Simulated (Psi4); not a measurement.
# C5H6 (Cyclopropylacetylene) at M06-L/def2-SVP, part 2 of 2

Psi4 1.11. The steps go on from the part before.

## 3. The distorted shape: energy and gradient at M06-L/def2-SVP

Input file c5h6.in:

```
memory 1600 MB

molecule molecule1 {
  0 1
  C     -2.78279179     6.24915611     0.22317099
  C     -1.60006890     4.31657100     0.37646557
  C      0.91935176     0.16569119     0.69154528
  C     -0.45846646    -2.33024018     0.66112068
  C      1.07865567    -1.56427749    -1.56907740
  H     -3.82707335     7.96190938     0.09028545
  H      2.58875472     0.26340892     1.87661143
  H      0.25940271    -3.80369744     1.88511519
  H     -2.49492981    -2.25423540     0.49748930
  H      2.86556180    -2.50475639    -1.89615119
  H      0.09238871    -0.96500754    -3.25667841
  units au
  symmetry c1
}

set globals {
  puream               true
  e_convergence        1e-09
  d_convergence        1e-08
  scf_type             pk
  dft_radial_points    99
  dft_spherical_points 590
}

result, w = gradient('m06-l/def2-SVP', return_wfn=True)
oeprop(w, 'DIPOLE', 'WIBERG_LOWDIN_INDICES', 'LOWDIN_CHARGES')
```

Started as:

```console
$ psi4 c5h6.in c5h6.out -n 1
```

c5h6.out:

```text
Psi4 1.11 release

gradient() will perform analytic gradient computation.

   => Loading Basis Set <=

    Name: DEF2-SVP
    Role: ORBITAL
    Keyword: BASIS

         ---------------------------------------------------------
                                   SCF
                              RKS Reference
                        1 Threads,   1525 MiB Core
         ---------------------------------------------------------

  ==> Geometry <==

    Molecular point group: c1
    Full point group: C1

    Geometry (in Bohr), charge = 0, multiplicity = 1:

       Center              X                  Y                   Z               Mass
    ------------   -----------------  -----------------  -----------------  -----------------
         C           -2.258319900605     5.026840201391     0.165801389593    12.000000000000
         C           -1.075597010605     3.094255091391     0.319095969593    12.000000000000
         C            1.443823649395    -1.056624718609     0.634175679593    12.000000000000
         C            0.066005429395    -3.552556088609     0.603751079593    12.000000000000
         C            1.603127559395    -2.786593398609    -1.626447000407    12.000000000000
         H           -3.302601460605     6.739593471391     0.032915849593     1.007825032230
         H            3.113226609395    -0.958906988609     1.819241829593     1.007825032230
         H            0.783874599395    -5.026013348609     1.827745589593     1.007825032230
         H           -1.970457920605    -3.476551308609     0.440119699593     1.007825032230
         H            3.390033689395    -3.727072298609    -1.953520790407     1.007825032230
         H            0.616860599395    -2.187323448609    -3.314048010407     1.007825032230

  Running in c1 symmetry.

  Rotational constants: A =      0.52264  B =      0.06394  C =      0.06225 [cm^-1]
  Rotational constants: A =  15668.29448  B =   1916.78979  C =   1866.29274 [MHz]
  Nuclear repulsion =  130.281265415543373

  Charge       = 0
  Multiplicity = 1
  Electrons    = 36
  Nalpha       = 18
  Nbeta        = 18

  ==> Algorithm <==

  SCF Algorithm Type is PK.
  DIIS enabled.
  MOM disabled.
  Fractional occupation disabled.
  Guess Type is SAD.
  Energy threshold   = 1.00e-09
  Density threshold  = 1.00e-08
  Integral threshold = 1.00e-12

  ==> Primary Basis <==

  Basis Set: DEF2-SVP
    Blend: DEF2-SVP
    Number of shells: 48
    Number of basis functions: 100
    Number of Cartesian functions: 105
    Spherical Harmonics?: true
    Max angular momentum: 2

  ==> DFT Potential <==

   => LibXC <=

    Version 7.1.2

   => Composite Functional: M06-L <=

    M06-L Meta-GGA XC Functional

    Deriv               =              1
    GGA                 =           TRUE
    Meta                =           TRUE

    Exchange Hybrid     =          FALSE
    MP2 Hybrid          =          FALSE

   => Exchange Functionals <=

    1.0000   XC_MGGA_X_M06_L

   => Correlation Functionals <=

    1.0000   XC_MGGA_C_M06_L

   => LibXC Density Thresholds  <==

    XC_MGGA_C_M06_L:  1.00E-12
    XC_MGGA_X_M06_L:  1.00E-15

   => Molecular Quadrature <=

    Radial Scheme          =       TREUTLER
    Pruning Scheme         =           NONE
    Nuclear Scheme         =       TREUTLER

    Blocking Scheme        =         OCTREE
    BS radius alpha        =              1
    Pruning alpha          =              1
    Radial Points          =             99
    Spherical Points       =            590
    Total Points           =         605559
    Total Blocks           =           4297
    Max Points             =            256
    Max Functions          =             98
    Weights Tolerance      =       1.00E-15

  ==> Integral Setup <==

  Using in-core PK algorithm.
   Calculation information:
      Number of atoms:                  11
      Number of AO shells:              48
      Number of primitives:             90
      Number of atomic orbitals:       105
      Number of basis functions:       100

      Integral cutoff                 1.00e-12
      Number of threads:                 1

  Performing in-core PK
  Using 25507550 doubles for integral storage.
  We computed 571751 shell quartets total.
  Whereas there are 692076 unique shell quartets.

  ==> DiskJK: Disk-Based J/K Matrices <==

    J tasked:                  Yes
    K tasked:                   No
    wK tasked:                  No
    Memory [MiB]:              762
    Schwarz Cutoff:          1E-12

  Cached 11.1% of DFT collocation blocks in 0.358 [GiB].

  Minimum eigenvalue in the overlap matrix is 1.4540634251E-03.
  Reciprocal condition number of the overlap matrix is 2.3902408728E-04.
    Using symmetric orthogonalization.

  ==> Pre-Iterations <==

  SCF Guess: Superposition of Atomic Densities via on-the-fly atomic UHF (no occupation information).

   -------------------------
    Irrep   Nso     Nmo
   -------------------------
     A        100     100
   -------------------------
    Total     100     100
   -------------------------

  ==> Iterations <==

                        Total Energy        Delta E     RMS |[F,P]|

   @RKS iter SAD:  -192.88202135378424   -1.92882e+02   0.00000e+00
   @RKS iter   1:  -193.25011810574551   -3.68097e-01   8.46221e-03 DIIS/ADIIS
   @RKS iter   2:  -192.18446794361353    1.06565e+00   1.29632e-02 DIIS/ADIIS
   @RKS iter   3:  -193.40902546928319   -1.22456e+00   6.17817e-03 DIIS/ADIIS
   @RKS iter   4:  -193.69267904579345   -2.83654e-01   7.37491e-04 DIIS/ADIIS
   @RKS iter   5:  -193.68939166502105    3.28738e-03   1.08452e-03 DIIS/ADIIS
   @RKS iter   6:  -193.69429593442823   -4.90427e-03   6.93539e-04 DIIS/ADIIS
   @RKS iter   7:  -193.69712842188713   -2.83249e-03   9.60035e-05 DIIS
   @RKS iter   8:  -193.69716369004706   -3.52682e-05   4.68237e-05 DIIS
   @RKS iter   9:  -193.69718116512578   -1.74751e-05   8.06376e-06 DIIS
   @RKS iter  10:  -193.69718170130801   -5.36182e-07   1.71439e-06 DIIS
   @RKS iter  11:  -193.69718172461117   -2.33032e-08   3.23749e-07 DIIS
   @RKS iter  12:  -193.69718172530213   -6.90960e-10   7.20882e-08 DIIS
   @RKS iter  13:  -193.69718172534971   -4.75779e-11   1.40634e-08 DIIS
   @RKS iter  14:  -193.69718172535016   -4.54747e-13   4.66814e-09 DIIS
  Energy and wave function converged.

  ==> Post-Iterations <==

   Electrons on quadrature grid:
      Ntotal   =   36.0000013266 ; deviation = 1.327e-06

    Orbital Energies [Eh]
    ---------------------

    Doubly Occupied:

       1A    -10.157918     2A    -10.100862     3A    -10.100776
       4A    -10.057921     5A    -10.030097     6A     -0.850987
       7A     -0.660038     8A     -0.590716     9A     -0.570940
      10A     -0.487343    11A     -0.464291    12A     -0.445891
      13A     -0.362522    14A     -0.323508    15A     -0.306922
      16A     -0.278542    17A     -0.231425    18A     -0.230808

    Virtual:

      19A     -0.152674    20A      0.043237    21A      0.053230
      22A      0.055239    23A      0.082683    24A      0.090345
      25A      0.107186    26A      0.122313    27A      0.135161
      28A      0.168083    29A      0.203986    30A      0.213105
      31A      0.299149    32A      0.363720    33A      0.383856
      34A      0.419280    35A      0.451070    36A      0.455351
      37A      0.492312    38A      0.497666    39A      0.520408
      40A      0.539202    41A      0.540186    42A      0.586492
      43A      0.593657    44A      0.602151    45A      0.615430
      46A      0.636529    47A      0.637522    48A      0.643347
      49A      0.655490    50A      0.658671    51A      0.701342
      52A      0.733459    53A      0.756270    54A      0.821517
      55A      0.933432    56A      1.013453    57A      1.039564
      58A      1.224452    59A      1.273964    60A      1.282445
      61A      1.354544    62A      1.379050    63A      1.400585
      64A      1.517209    65A      1.563822    66A      1.565048
      67A      1.567236    68A      1.567797    69A      1.633495
      70A      1.648217    71A      1.707275    72A      1.743790
      73A      1.766043    74A      1.860600    75A      1.862301
      76A      1.903443    77A      1.923558    78A      1.986594
      79A      1.986749    80A      2.031072    81A      2.059776
      82A      2.076859    83A      2.141613    84A      2.155240
      85A      2.252646    86A      2.287994    87A      2.368597
      88A      2.515058    89A      2.563346    90A      2.637367
      91A      2.675026    92A      2.703061    93A      2.757835
      94A      2.762322    95A      2.786721    96A      2.834155
      97A      2.948760    98A      2.953543    99A      3.044151
     100A      3.558125

    Final Occupation by Irrep:
              A
    DOCC [    18 ]
    NA   [    18 ]
    NB   [    18 ]

  @RKS Final Energy:  -193.69718172535016

   => Energetics <=

    Nuclear Repulsion Energy =            130.2812654155433734
    One-Electron Energy =                -516.3769612987429127
    Two-Electron Energy =                 221.4643091830179173
    DFT Exchange-Correlation Energy =     -29.0657950251685371
    Empirical Dispersion Energy =           0.0000000000000000
    VV10 Nonlocal Energy =                  0.0000000000000000
    Total Energy =                       -193.6971817253501627

Computation Completed

Properties will be evaluated at   0.000000,   0.000000,   0.000000 [a0]

Properties computed using the SCF density matrix

 Multipole Moments:

 ------------------------------------------------------------------------------------
     Multipole            Electronic (a.u.)      Nuclear  (a.u.)        Total (a.u.)
 ------------------------------------------------------------------------------------

 L = 1.  Multiply by 2.5417464519 to convert [e a0] to [Debye]
 Dipole X            :         -0.7766491            1.3051745            0.5285254
 Dipole Y            :          2.9320161           -4.2843474           -1.3523313
 Dipole Z            :          0.4701065           -0.5692831           -0.0991766
 Magnitude           :                                                    1.4553264

 ------------------------------------------------------------------------------------

	total time  =         88 seconds =       1.47 minutes

         ------------------------------------------------------------
                                   SCF GRAD
         ------------------------------------------------------------

  ==> Geometry <==

    Molecular point group: c1
    Full point group: C1

    Geometry (in Bohr), charge = 0, multiplicity = 1:

       Center              X                  Y                   Z               Mass
    ------------   -----------------  -----------------  -----------------  -----------------
         C           -2.258319900605     5.026840201391     0.165801389593    12.000000000000
         C           -1.075597010605     3.094255091391     0.319095969593    12.000000000000
         C            1.443823649395    -1.056624718609     0.634175679593    12.000000000000
         C            0.066005429395    -3.552556088609     0.603751079593    12.000000000000
         C            1.603127559395    -2.786593398609    -1.626447000407    12.000000000000
         H           -3.302601460605     6.739593471391     0.032915849593     1.007825032230
         H            3.113226609395    -0.958906988609     1.819241829593     1.007825032230
         H            0.783874599395    -5.026013348609     1.827745589593     1.007825032230
         H           -1.970457920605    -3.476551308609     0.440119699593     1.007825032230
         H            3.390033689395    -3.727072298609    -1.953520790407     1.007825032230
         H            0.616860599395    -2.187323448609    -3.314048010407     1.007825032230

  Nuclear repulsion =  130.281265415543373

  ==> Basis Set <==

  Basis Set: DEF2-SVP
    Blend: DEF2-SVP
    Number of shells: 48
    Number of basis functions: 100
    Number of Cartesian functions: 105
    Spherical Harmonics?: true
    Max angular momentum: 2

  ==> DirectJKGrad: Integral-Direct SCF Gradients <==

    Gradient:                    1
    J tasked:                  Yes
    K tasked:                   No
    wK tasked:                  No
    Integrals threads:           1
    Schwarz Cutoff:          1E-12

  ==> DFT Potential <==

   => LibXC <=

    Version 7.1.2

   => Composite Functional: M06-L <=

    M06-L Meta-GGA XC Functional

    Deriv               =              1
    GGA                 =           TRUE
    Meta                =           TRUE

    Exchange Hybrid     =          FALSE
    MP2 Hybrid          =          FALSE

   => Exchange Functionals <=

    1.0000   XC_MGGA_X_M06_L

   => Correlation Functionals <=

    1.0000   XC_MGGA_C_M06_L

   => LibXC Density Thresholds  <==

    XC_MGGA_C_M06_L:  1.00E-12
    XC_MGGA_X_M06_L:  1.00E-15

   => Molecular Quadrature <=

    Radial Scheme          =       TREUTLER
    Pruning Scheme         =           NONE
    Nuclear Scheme         =       TREUTLER

    Blocking Scheme        =         OCTREE
    BS radius alpha        =              1
    Pruning alpha          =              1
    Radial Points          =             99
    Spherical Points       =            590
    Total Points           =         605559
    Total Blocks           =           4297
    Max Points             =            256
    Max Functions          =             98
    Weights Tolerance      =       1.00E-15

  -Total Gradient:
     Atom            X                  Y                   Z
    ------   -----------------  -----------------  -----------------
       1        0.015173114021    -0.025162153036     0.001833128917
       2       -0.051264712122     0.083668806552    -0.006699183966
       3        0.019849758675     0.020929464275     0.020908666969
       4        0.001541440671    -0.030351684644    -0.003219032006
       5        0.006831328278    -0.027706500236    -0.010933689252
       6        0.004152234822    -0.006481919745     0.000647796123
       7        0.000132582417    -0.022619950908    -0.007645424259
       8       -0.000108260722     0.003304455938    -0.008643190232
       9        0.007461987192     0.003322914587     0.003138229662
      10       -0.008497531115    -0.000854052593     0.003537476978
      11        0.004726889954     0.001952197642     0.007074966224

	total time  =         11 seconds =       0.18 minutes

Properties will be evaluated at   0.000000,   0.000000,   0.000000 [a0]
OEProp: No title given, name of density matrix used for the following properties is 'SCF density'

 Multipole Moments:

 ------------------------------------------------------------------------------------
     Multipole            Electronic (a.u.)      Nuclear  (a.u.)        Total (a.u.)
 ------------------------------------------------------------------------------------

 L = 1.  Multiply by 2.5417464519 to convert [e a0] to [Debye]
 Dipole X            :         -0.7766491            1.3051745            0.5285254
 Dipole Y            :          2.9320161           -4.2843474           -1.3523313
 Dipole Z            :          0.4701065           -0.5692831           -0.0991766
 Magnitude           :                                                    1.4553264

 ------------------------------------------------------------------------------------
  Lowdin Charges: (a.u.)
   Center  Symbol    Alpha    Beta     Spin     Total
       1     C     3.07200  3.07200  0.00000 -0.14400
       2     C     3.07724  3.07724  0.00000 -0.15448
       3     C     2.95249  2.95249  0.00000  0.09502
       4     C     3.01223  3.01223  0.00000 -0.02447
       5     C     3.01223  3.01223  0.00000 -0.02446
       6     H     0.48463  0.48463  0.00000  0.03073
       7     H     0.47828  0.47828  0.00000  0.04344
       8     H     0.48127  0.48127  0.00000  0.03746
       9     H     0.47418  0.47418  0.00000  0.05164
      10     H     0.48127  0.48127  0.00000  0.03745
      11     H     0.47417  0.47417  0.00000  0.05165

  Total alpha = 18.00000, Total beta = 18.00000, Total charge =  0.00000

  Wiberg Bond Indices using Orthogonal Lowdin Orbitals:

  Irrep: 1 Size: 11 x 11

                 1                   2                   3                   4                   5

    1     0.00000000000000     3.12495469829866     0.06041937643536     0.00518069944435     0.00518208763593
    2     3.12495469829866     0.00000000000000     0.70715192189590     0.03977421107344     0.03978822529245
    3     0.06041937643536     0.70715192189590     0.00000000000000     1.10233653103785     1.10235937642853
    4     0.00518069944435     0.03977421107344     1.10233653103785     0.00000000000000     1.03242950795921
    5     0.00518208763593     0.03978822529245     1.10235937642853     1.03242950795921     0.00000000000000
    6     0.97668590435482     0.10078932989445     0.01605307026727     0.00094767653591     0.00094790784923
    7     0.00291233543990     0.02251199261346     0.96072751661311     0.04606521308533     0.04605316426009
    8     0.00115985277363     0.01056357100772     0.04282990204966     0.94469847837852     0.04284573986630
    9     0.00165302491332     0.01236952112307     0.04317807021039     0.93854166885934     0.04263034604335
   10     0.00115943232163     0.01056003953777     0.04283429073596     0.04284491244376     0.94470368460375
   11     0.00165449175950     0.01237662433714     0.04317570767032     0.04263240456351     0.93852177383339

                 6                   7                   8                   9                  10

    1     0.97668590435482     0.00291233543990     0.00115985277363     0.00165302491332     0.00115943232163
    2     0.10078932989445     0.02251199261346     0.01056357100772     0.01236952112307     0.01056003953777
    3     0.01605307026727     0.96072751661311     0.04282990204966     0.04317807021039     0.04283429073596
    4     0.00094767653591     0.04606521308533     0.94469847837852     0.93854166885934     0.04284491244376
    5     0.00094790784923     0.04605316426009     0.04284573986630     0.04263034604335     0.94470368460375
    6     0.00000000000000     0.00050561399625     0.00024730618483     0.00029930714388     0.00024729305389
    7     0.00050561399625     0.00000000000000     0.00478407473880     0.00513280340986     0.00478278660851
    8     0.00024730618483     0.00478407473880     0.00000000000000     0.03348823967903     0.00732692069740
    9     0.00029930714388     0.00513280340986     0.03348823967903     0.00000000000000     0.00904498757967
   10     0.00024729305389     0.00478278660851     0.00732692069740     0.00904498757967     0.00000000000000
   11     0.00029946973943     0.00513573735162     0.00904666242665     0.00793009763584     0.03348975963910

                11

    1     0.00165449175950
    2     0.01237662433714
    3     0.04317570767032
    4     0.04263240456351
    5     0.93852177383339
    6     0.00029946973943
    7     0.00513573735162
    8     0.00904666242665
    9     0.00793009763584
   10     0.03348975963910
   11     0.00000000000000

  Atomic Valences:

 #  #
 Irrep: 1
      1:    4.180961903377096
      2:    4.080840135074066
      3:    4.121065763344355
      4:    4.195451303381232
      5:    4.195461813772238
      6:    1.097022879019962
      7:    1.098611238116941
      8:    1.096990747802542
      9:    1.094268066597768
     10:    1.096994107221450
     11:    1.094262728956491

    Psi4 run time: 0:01:39.34
```

Run time: 1.7 min. Hardware: 1 thread of Intel Xeon Platinum 8259CL at 2.50GHz (Skylake/Cascade Lake), shared host; peak memory 0.81 GiB.

## 4. Outcome

This closing draws on all 2 parts.

Level: M06-L/def2-SVP.

```
                                                         quantity          value
                                        first shape: total energy  -193.87420 Eh
                                       first shape: dipole moment         0.98 D
                                         first shape: HOMO energy       -6.18 eV
                                         first shape: LUMO energy        0.54 eV
                                       first shape: HOMO–LUMO gap        6.72 eV
                                    distorted shape: total energy  -193.69718 Eh
                                   distorted shape: dipole moment         3.70 D
                                     distorted shape: HOMO energy       -6.28 eV
                                     distorted shape: LUMO energy       -4.15 eV
                                   distorted shape: HOMO–LUMO gap        2.13 eV
                        distorted shape: largest force on an atom     5.058 eV/Å
energy change with the C2–C3 bond stretched from 1.431 to 2.575 Å       4.817 eV
```

What this shows: One bond (distorted shape) is far stretched, which a spin-restricted single reference describes badly; a broken-symmetry solution may lie lower. With the C2–C3 bond stretched from 1.431 to 2.575 Å the energy rises by 4.82 eV (111 kcal/mol). The first shape isn't relaxed at this level, so the change isn't measured from a minimum. A restricted reference can't describe the breaking bond well at this length. Experiment gives 0.89 D for the dipole moment (NIST CCCBDB), so the computed value is 0.09 D (11 %) too high.
